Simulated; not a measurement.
# AlCO (quartet): one geometry, many settings

Aim: run AlCO (quartet) at one geometry under a spread of methods and options, and see what each costs and gives.

Program: an electronic-structure code, Gaussian basis. Level of theory: the settings change from run to run. These are calculated values, not measurements.

31 further runs of the same task are left out: 9 for a known fault of the program, 12 that didn't finish, 10 set aside as unsound or not needed. Runs told in other sessions of the task aren't counted.

## 1. The system

The geometry is a PBE0/def2-TZVP stationary point (not a proven minimum) of the parent state, kept for this charge and spin.

3 atoms, charge 0, spin multiplicity 4.

Atoms are counted from 1 here; the program's logs count them from 0.

Bond lengths: C1–Al2 1.973 Å, Al2–O3 1.599 Å. Angles: C1–Al2–O3 180.0°.

## 2. HF (UHF)/cc-pVDZ

File in.yaml:

```yaml
crystal:
  periodic: [false, false, false]
  atoms:
    - {symbol: C, position_ang: [0.000000, 0.000000, 1.848433]}
    - {symbol: Al, position_ang: [0.000000, 0.000000, -0.124566]}
    - {symbol: O, position_ang: [0.000000, 0.000000, -1.723867]}
basis:
  gaussian: {orbitals: cc-pVDZ, point_charges: [{charge: 0.50, position_ang: [4.318, 0.912, -0.051]}]}
magnetization: {spin_polarized: true, initial_magnetization: 3}
hamiltonian: {xc: hf}
scf: {lower_state_search: off}
output: {forces: true, orbitals: {seedname: orbitals}}
```

Command:

```
dft run in.yaml --threads 1 --pin off --events-out ev --progress --plain --max-ram 2393MiB
```

The program printed:

```text
Functional definition: HF
  name "HF"
  cite "Fock, Z. Phys. 61, 126 (1930) doi:10.1007/BF01340294"
  parent pbe
  exchange = exact_x
  correlation = 0
these checks for a lower state are left out or cut short: stability, starts, cluster_reference, orbital_swaps, neighbouring_geometries, increment
442 factors; integrals over basis functions are off by at most 5.4e-4 eV
mean field evaluation 1: about -9639.2518 eV, gradient 3.4e1 eV
mean field evaluation 2: about -9639.2561 eV, gradient 3.4e1 eV
mean field evaluation 4: about -9645.4469 eV, gradient 4.4e0 eV
mean field evaluation 8: about -9645.9233 eV, gradient 3.8e-1 eV
mean field evaluation 16: about -9645.9363 eV, gradient 1.6e-6 eV
mean field -9645.93633329 eV, -354.4816219979 hartree, gradient 1.6e-6 eV, S^2 3.768306; 0 other end points of the search recorded, 0 dependent functions left out
the calculation of the forces begins
reference -9645.93633329 eV, -354.4816219979 hartree; 15, 12 occupied and 31, 34 virtual orbitals, 442 factors
Total energy: -9645.93633329 eV, -354.4816219979 hartree
Atom 0 at     0.000000     0.000000     1.848433 Å, force     0.082094     0.017339    -1.257376 eV/Å
Atom 1 at     0.000000     0.000000    -0.124566 Å, force    -0.428448    -0.090492     1.177027 eV/Å
Atom 2 at     0.000000     0.000000    -1.723867 Å, force     0.286548     0.060521     0.147951 eV/Å
Dipole moment:    -0.091025    -0.019225     0.998395 e Å
Checks for a lower state left out: stability, starts, cluster_reference, orbital_swaps, neighbouring_geometries, increment
```

It took 0.42 s on 1 thread of Arm Neoverse V1, shared host.

From the report: ⟨S²⟩ of the determinant 3.768 (pure quartet: 3.75).

## 3. BCCD(T) on UHF/STO-3G

File in.yaml:

```yaml
crystal:
  periodic: [false, false, false]
  atoms:
    - {symbol: C, position_ang: [0.000000, 0.000000, 1.848433]}
    - {symbol: Al, position_ang: [0.000000, 0.000000, -0.124566]}
    - {symbol: O, position_ang: [0.000000, 0.000000, -1.723867]}
basis:
  gaussian: {orbitals: STO-3G}
magnetization: {spin_polarized: true, initial_magnetization: 3}
correlation: {method: bccd_t, electrons: valence, diis_vectors: 1}
scf: {omitted_lower_state_checks: [cluster_reference]}
```

Launched as before.

The program printed (excerpt; [...] marks lines left out):

```text
Functional definition: HF
  name "HF"
  cite "Fock, Z. Phys. 61, 126 (1930) doi:10.1007/BF01340294"
  parent pbe
[...]
230 factors; integrals over basis functions are off by at most 5.2e-5 eV
[...]
mean field -9525.04291041 eV, -350.0388706515 hartree, gradient 1.6e-6 eV, S^2 3.872833; 18 other end points of the search recorded, 0 dependent functions left out
7 core orbitals not correlated: weight in the atoms' cores, before any rotation towards them, 0.999 or more for the frozen orbitals, at most 0.000 for the correlated occupied ones
reference -9525.04291041 eV, -350.0388706515 hartree; 8, 5 occupied and 4, 7 virtual orbitals, 230 factors
second order -2.91435652 eV of doubles, -0.00000000 eV of singles
cycle   1  -2.39291279 eV  change    5.2e-1 eV  update   2.0e-1
[...]
cycle  48  -3.29116008 eV  change   -9.6e-6 eV  update   7.4e-6
perturbative correction -0.72455927 eV, -0.0266270620 hartree
Total energy: -9529.05862976 eV, -350.1864456158 hartree
Checks for a lower state left out: cluster_reference
```

It took 1.1 s on 1 thread of Arm Neoverse V1, shared host.

From the report: ⟨S²⟩ of the determinant 3.873 (pure quartet: 3.75); correlation -4.0157 eV; largest double amplitude 0.09.

## 4. MP2 on UHF/cc-pVDZ

File in.yaml:

```yaml
crystal:
  periodic: [false, false, false]
  atoms:
    - {symbol: C, position_ang: [0.000000, 0.000000, 1.848433]}
    - {symbol: Al, position_ang: [0.000000, 0.000000, -0.124566]}
    - {symbol: O, position_ang: [0.000000, 0.000000, -1.723867]}
basis:
  gaussian: {orbitals: cc-pVDZ}
magnetization: {spin_polarized: true, initial_magnetization: 3}
correlation: {method: mp2, electrons: all}
```

Launched as before.

The program printed (excerpt; [...] marks lines left out):

```text
Functional definition: HF
  name "HF"
  cite "Fock, Z. Phys. 61, 126 (1930) doi:10.1007/BF01340294"
  parent pbe
[...]
442 factors; integrals over basis functions are off by at most 5.4e-4 eV
[...]
mean field -9646.03547437 eV, -354.4852653654 hartree, gradient 2.9e-6 eV, S^2 3.763452; 13 other end points of the search recorded, 0 dependent functions left out
reference -9646.03547437 eV, -354.4852653654 hartree; 15, 12 occupied and 31, 34 virtual orbitals, 442 factors
second order -8.76593019 eV of doubles, -0.00000000 eV of singles
Total energy: -9654.80140456 eV, -354.8074073582 hartree
```

Wall time 2.2 s (1 thread of Arm Neoverse V1, shared host).

From the report: ⟨S²⟩ of the determinant 3.763 (pure quartet: 3.75).

## 5. CCSD/cc-pVDZ

in.yaml: that of step 4 with these lines changed.

```diff
@@ -8,3 +8,5 @@
   gaussian: {orbitals: cc-pVDZ}
-magnetization: {spin_polarized: true, initial_magnetization: 3}
-correlation: {method: mp2, electrons: all}
+magnetization: {spin_polarized: false, initial_magnetization: 3}
+hamiltonian: {xc: {name: PBE}}
+correlation: {method: ccsd, electrons: valence}
+output: {forces: true}
```

Launched as before.

The program printed (excerpt; [...] marks lines left out):

```text
Functional definition: PBE
  name "PBE"
  cite "Perdew, Burke & Ernzerhof, Phys. Rev. Lett. 77, 3865 (1996) doi:10.1103/PhysRevLett.77.3865"
  parent pbe
[...]
442 factors; integrals over basis functions are off by at most 5.4e-4 eV
[...]
mean field -9667.73127998 eV, -355.2825715157 hartree, gradient 1.6e-6 eV, S^2 3.750000; 3 other end points of the search recorded, 0 dependent functions left out
[...]
7 core orbitals not correlated: weight in the atoms' cores, before any rotation towards them, 1.000 or more for the frozen orbitals, at most 0.000 for the correlated occupied ones
reference -9644.69192621 eV, -354.4358908812 hartree; 8, 5 occupied and 31, 34 virtual orbitals, 442 factors
second order -10.03189136 eV of doubles, -0.94744671 eV of singles
cycle   1  -8.60807613 eV  change     2.3e0 eV  update   3.1e-1
[...]
cycle  17  -9.95016687 eV  change   -6.5e-7 eV  update   1.1e-6
[...]
Total energy: -9654.64209308 eV, -354.8015527691 hartree
Atom 0 at     0.000000     0.000000     1.848433 Å, force     0.000000    -0.000000    -0.707692 eV/Å
Atom 1 at     0.000000     0.000000    -0.124566 Å, force    -0.000000     0.000000     2.098435 eV/Å
Atom 2 at     0.000000     0.000000    -1.723867 Å, force    -0.000000     0.000000    -1.390743 eV/Å
Dipole moment:     0.000000    -0.000000     0.760857 e Å
```

Run time: 9 s. Hardware: 1 thread of Arm Neoverse V1, shared host.

From the report: correlation -9.9502 eV; T1 0.037; largest double amplitude 0.04. The orbitals are Kohn-Sham ones, so correlation energy and T1 don't compare with those on Hartree-Fock orbitals.

## 6. BCCD(T)/cc-pVDZ

File in.yaml:

```yaml
crystal:
  periodic: [false, false, false]
  atoms:
    - {symbol: C, position_ang: [0.000000, 0.000000, 1.848433]}
    - {symbol: Al, position_ang: [0.000000, 0.000000, -0.124566]}
    - {symbol: O, position_ang: [0.000000, 0.000000, -1.723867]}
basis:
  gaussian: {orbitals: cc-pVDZ}
magnetization: {spin_polarized: true, initial_magnetization: 3}
hamiltonian: {xc: {name: r2SCAN}}
correlation: {method: bccd_t, electrons: valence}
output: {forces: true}
```

Launched as before.

The program printed (excerpt; [...] marks lines left out):

```text
Functional definition: r2SCAN
  name "r2SCAN"
  cite "Furness, Kaplan, Ning, Perdew & Sun, J. Phys. Chem. Lett. 11, 8208 (2020) doi:10.1021/acs.jpclett.0c02405"
  cite "Furness, Kaplan, Ning, Perdew & Sun, J. Phys. Chem. Lett. 11, 9248 (2020) doi:10.1021/acs.jpclett.0c03077"
  parent r2scan
[...]
442 factors; integrals over basis functions are off by at most 5.4e-4 eV
[...]
mean field -9672.78504343 eV, -355.4682938969 hartree, gradient 1.1e-6 eV, S^2 3.764716; 3 other end points of the search recorded, 0 dependent functions left out
7 core orbitals not correlated: weight in the atoms' cores, before any rotation towards them, 1.000 or more for the frozen orbitals, at most 0.000 for the correlated occupied ones
reference -9645.30319674 eV, -354.4583546590 hartree; 8, 5 occupied and 31, 34 virtual orbitals, 442 factors
second order -9.56469872 eV of doubles, -0.51561182 eV of singles
cycle   1  -8.30034861 eV  change     1.7e0 eV  update   2.5e-1
[...]
cycle  19  -9.43259278 eV  change    3.8e-7 eV  update   8.0e-7
perturbative correction -0.47188360 eV, -0.0173414026 hartree
[...]
Total energy: -9655.20767312 eV, -354.8223374524 hartree
Atom 0 at     0.000000     0.000000     1.848433 Å, force    -0.000000    -0.000000    -0.620705 eV/Å
Atom 1 at     0.000000     0.000000    -0.124566 Å, force     0.000000     0.000000     2.721787 eV/Å
Atom 2 at     0.000000     0.000000    -1.723867 Å, force     0.000000     0.000000    -2.101082 eV/Å
Dipole moment:    -0.000000    -0.000000     0.646142 e Å
```

It took 18 s on 1 thread of Arm Neoverse V1, shared host.

From the report: ⟨S²⟩ of the determinant 3.765 (pure quartet: 3.75); correlation -9.9045 eV; largest double amplitude 0.04.

## 7. The runs in one table

```csv
level,correlated,functions,energy (eV),time
HF (UHF)/cc-pVDZ (beside a point charge),,46,-9645.9363,0.42 s
BCCD(T) on UHF/STO-3G,valence,19,-9529.0586,1.1 s
MP2 on UHF/cc-pVDZ,all,46,-9654.8014,2.2 s
CCSD/cc-pVDZ (on PBE orbitals),valence,46,-9654.6421,9 s
BCCD(T)/cc-pVDZ (on r2SCAN orbitals),valence,46,-9655.2077,18 s
```

## 8. Outcome

| quantity | value |
| --- | --- |
| runs | 5 |
| quickest | HF (UHF)/cc-pVDZ (beside a point charge), 0.42 s |
| slowest | BCCD(T)/cc-pVDZ (on r2SCAN orbitals), 18 s |

What this shows: Total energies in different bases, with other cores or another treatment of relativity can't be set against each other. BCCD(T)/cc-pVDZ (on r2SCAN orbitals) took 42 times as long as HF (UHF)/cc-pVDZ (beside a point charge); the jobs differ in more than the method.
